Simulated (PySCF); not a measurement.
# BCl (SMILES [B]Cl) at revPBE/def2-TZVPPD

Aim: the vertical ionisation energy of BCl at revPBE/def2-TZVPPD, from 2 runs. 

Program for the calculation: PySCF 2.14.0.

2 further runs of the same task are left out: 2 set aside as unsound or not needed.

## Step 1: The molecule

The species is BCl (2 atoms), meant as a singlet with charge 0. As SMILES, `[B]Cl`. The shape is that of a PBE0-D4/def2-TZVP optimisation.

Bond lengths: B1–Cl2 1.718 Å.

## Step 2: The energy at revPBE/def2-TZVPPD

Contents of calc.py:

```python
from pyscf import gto, dft

molecule = gto.M(
    atom='''
B      0.000000     0.000000    -0.131638
Cl     0.000000     0.000000     3.114628
''',
    verbose=4,
    unit='bohr',
    spin=0,
    basis='def2-tzvppd',
    max_memory=1860,
    charge=0,
)

calc0 = dft.RKS(molecule)
calc0.xc = 'revpbe'
calc0.conv_tol = 1e-10
calc0.grids.level = 5
calc0.kernel()
if not calc0.converged:
    calc0 = calc0.newton().run(calc0.mo_coeff, calc0.mo_occ)

e_final = calc0.e_tot
print(f'total energy: {e_final:.8f} hartree')
```

Run with:

```console
$ OMP_NUM_THREADS=1 python calc.py
```

What it wrote:

```text
PySCF version 2.14.0

[INPUT] num. atoms = 2
[INPUT] num. electrons = 22
[INPUT] charge = 0
[INPUT] spin (= nelec alpha-beta = 2S) = 0
[INPUT] symmetry False subgroup None
[INPUT] Mole.unit = bohr
[INPUT] Symbol           X                Y                Z      unit          X                Y                Z       unit  Magmom
[INPUT]  1 B      0.000000000000   0.000000000000  -0.069659829691 AA    0.000000000000   0.000000000000  -0.131638000000 Bohr   0.0
[INPUT]  2 Cl     0.000000000000   0.000000000000   1.648190158093 AA    0.000000000000   0.000000000000   3.114628000000 Bohr   0.0

nuclear repulsion = 26.1839294746641
number of shells = 30
number of NR pGTOs = 124
number of NR cGTOs = 88
basis = def2-tzvppd
ecp = {}

******** <class 'pyscf.dft.rks.RKS'> ********
method = RKS
initial guess = minao
damping factor = 0
level_shift factor = 0
DIIS = <class 'pyscf.scf.diis.CDIIS'>
diis_start_cycle = 1
diis_space = 8
diis_damp = 0
SCF conv_tol = 1e-10
SCF conv_tol_grad = None
SCF max_cycles = 50
direct_scf = True
direct_scf_tol = 1e-13
XC library pyscf.dft.libxc version 7.0.0
    S. Lehtola, C. Steigemann, M. J.T. Oliveira, and M. A.L. Marques.,  SoftwareX 7, 1–5 (2018)
XC functionals = revpbe
    Y. Zhang and W. Yang.,  Phys. Rev. Lett. 80, 890 (1998)
    J. P. Perdew, K. Burke, and M. Ernzerhof.,  Phys. Rev. Lett. 77, 3865 (1996)
    J. P. Perdew, K. Burke, and M. Ernzerhof.,  Phys. Rev. Lett. 78, 1396 (1997)
radial grids:
    Treutler-Ahlrichs [JCP 102, 346 (1995); DOI:10.1063/1.469408] (M4) radial grids

becke partition: Becke, JCP 88, 2547 (1988); DOI:10.1063/1.454033
pruning grids: <function nwchem_prune>
grids dens level: 5
symmetrized grids: False
atomic radii adjust function: <function treutler_atomic_radii_adjust>
small_rho_cutoff = 0
Set gradient conv threshold to 1e-05
Initial guess from minao.
tot grids = 86208
init E= -485.009133257772
  HOMO = -0.24028584019895  LUMO = -0.102527379456988  gap/eV = 3.74860
cycle= 1 E= -484.910204676248  delta_E= 0.0989  |g|= 0.136  |ddm|= 1.07
  HOMO = -0.226448622961136  LUMO = -0.105138936374686  gap/eV = 3.30100
cycle= 2 E= -484.909707842094  delta_E= 0.000497  |g|= 0.137  |ddm|= 0.234
  HOMO = -0.224160793447378  LUMO = -0.103583588810378  gap/eV = 3.28107
cycle= 3 E= -484.913121472979  delta_E= -0.00341  |g|= 0.0701  |ddm|= 0.158
  HOMO = -0.231524193961398  LUMO = -0.107869255171023  gap/eV = 3.36482
cycle= 4 E= -484.914455834143  delta_E= -0.00133  |g|= 0.0194  |ddm|= 0.0662
  HOMO = -0.229876056993167  LUMO = -0.106086049695801  gap/eV = 3.36850
cycle= 5 E= -484.914561420981  delta_E= -0.000106  |g|= 0.00144  |ddm|= 0.0133
  HOMO = -0.229772185164943  LUMO = -0.106097656529929  gap/eV = 3.36536
cycle= 6 E= -484.914561948427  delta_E= -5.27e-07  |g|= 0.000246  |ddm|= 0.0017
  HOMO = -0.229835915350122  LUMO = -0.106132910808169  gap/eV = 3.36613
cycle= 7 E= -484.914561974115  delta_E= -2.57e-08  |g|= 4.36e-05  |ddm|= 0.000471
  HOMO = -0.229824747087346  LUMO = -0.106124798046668  gap/eV = 3.36605
cycle= 8 E= -484.91456197493  delta_E= -8.15e-10  |g|= 2.52e-06  |ddm|= 5.35e-05
  HOMO = -0.229825566128021  LUMO = -0.106125680307769  gap/eV = 3.36605
cycle= 9 E= -484.914561974932  delta_E= -2.61e-12  |g|= 7.28e-07  |ddm|= 4.26e-06
  HOMO = -0.22982561986889  LUMO = -0.106125660576186  gap/eV = 3.36605
Extra cycle  E= -484.914561974931  delta_E= 1.59e-12  |g|= 1.63e-06  |ddm|= 2.26e-06
converged SCF energy = -484.914561974931
total energy: -484.91456197 hartree
```

Wall time 5.1 s (1 thread of Arm Neoverse V1, shared host); peak memory 0.4 GiB.

## Step 3: The doublet cation at the same level

Contents of input.py:

```python
from pyscf import gto, dft

molecule = gto.M(
    atom='''
B      0.000000     0.000000    -0.131638
Cl     0.000000     0.000000     3.114628
''',
    verbose=3,
    charge=1,
    spin=1,
    unit='bohr',
    basis='def2-tzvppd',
    max_memory=1860,
)

ks = dft.UKS(molecule)
ks.xc = 'revpbe'
ks.conv_tol = 1e-10
ks.grids.level = 5
ks.kernel()
if not ks.converged:
    ks = ks.newton().run(ks.mo_coeff, ks.mo_occ)

e_tot = ks.e_tot
print('Final energy', e_tot)
```

Run with:

```console
$ OMP_NUM_THREADS=1 python input.py
```

What it wrote:

```text
WARN: HOMO -0.24028584019895 >= LUMO -0.240285840198958

converged SCF energy = -484.553279201173  <S^2> = 0.75986689  2S+1 = 2.0098427
Final energy -484.55327920117276
```

It took 9.3 s on 1 thread of Arm Neoverse V1, shared host; peak memory 0.41 GiB.

## Step 4: Outcome

At revPBE/def2-TZVPPD:

| quantity | value |
| --- | --- |
| singlet BCl: total energy | -484.91456 Eh |
| singlet BCl: dipole moment | 1.68 D |
| singlet BCl: HOMO energy | -6.25 eV |
| singlet BCl: LUMO energy | -2.89 eV |
| singlet BCl: HOMO–LUMO gap | 3.37 eV |
| doublet cation: total energy | -484.55328 Eh |
| doublet cation: HOMO energy (highest over α and β) | -16.20 eV |
| doublet cation: LUMO energy (lowest over α and β) | -13.06 eV |
| doublet cation: ⟨S²⟩ | 0.760 |
| vertical ionisation energy (to the doublet cation) | 9.831 eV |

The vertical ionisation energy comes to 9.83 eV (227 kcal/mol). The negative HOMO energy of the first species, 6.25 eV, lies 3.58 eV below that difference.
